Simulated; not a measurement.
Molecule: acetonitrile, C2H3N (charge 0, singlet). SMILES: C(C)#N
Geometry: optimised at B3LYP-D3(BJ)/def2-TZVP.

Wanted: enthalpy of formation at 298 K, in kcal/mol. Set-up: open shells spin-unrestricted; spin-orbit terms left out; LANL2DZ all-electron up to Ne; non-relativistic; no dispersion term unless named. Ab initio and DFT rows: single points at B3LYP-D3(BJ) geometries, with unscaled harmonic terms from B3LYP/6-31G* at its own minima, enthalpies of formation by atomisation with measured atoms.

| species | coefficient | E at B3LYP/LANL2DZ, Eh | E at wB97M-V/def2-TZVPD, Eh | H(298 K) - E, kcal/mol |
|---|---|---|---|---|
| CC#N | +1 | -132.72598 | -132.75160 | 31.48 |
| C atom | -2 | -37.85342 | -37.84643 | - |
| H atom | -3 | -0.49891 | -0.49411 | - |
| N atom | -1 | -54.59599 | -54.59266 | - |

The atoms take no thermal term, since their enthalpies of formation at 0 K are used: the result is the sum of coefficient times E, plus the molecule's thermal term, plus number times (enthalpy of formation minus H(298) - H(0)) over the atoms. Measured values of the atoms (G2/97 table in ASE), kcal/mol:

```csv
atom,number,enthalpy of formation of the gas at 0 K,H(298) - H(0) of the element's standard state
C,2,169.98,0.25
H,3,51.63,1.01
N,1,112.53,1.04
```

Measured values: G2/97 table in ASE (Curtiss et al.); they hold spin-orbit and core effects, anharmonicity.  Value to compare with, the measured value: 18.0 kcal/mol. 1 Eh = 627.5095 kcal/mol.

Question: Compute it at each level from the table, and compare with the measured value.

Answer: 
- B3LYP/LANL2DZ: the sum of coefficient times E is -0.92642 Eh, or -581.34 kcal/mol; the thermal terms add 31.48; the atoms' measured terms add 602.81. Result: 53.0 kcal/mol. Its error against the measured value is 35.0 kcal/mol.
- wB97M-V/def2-TZVPD: the sum of coefficient times E is -0.98375 Eh, or -617.31 kcal/mol; the thermal terms add 31.48; the atoms' measured terms add 602.81. Result: 17.0 kcal/mol. Its error against the measured value is -1.0 kcal/mol.
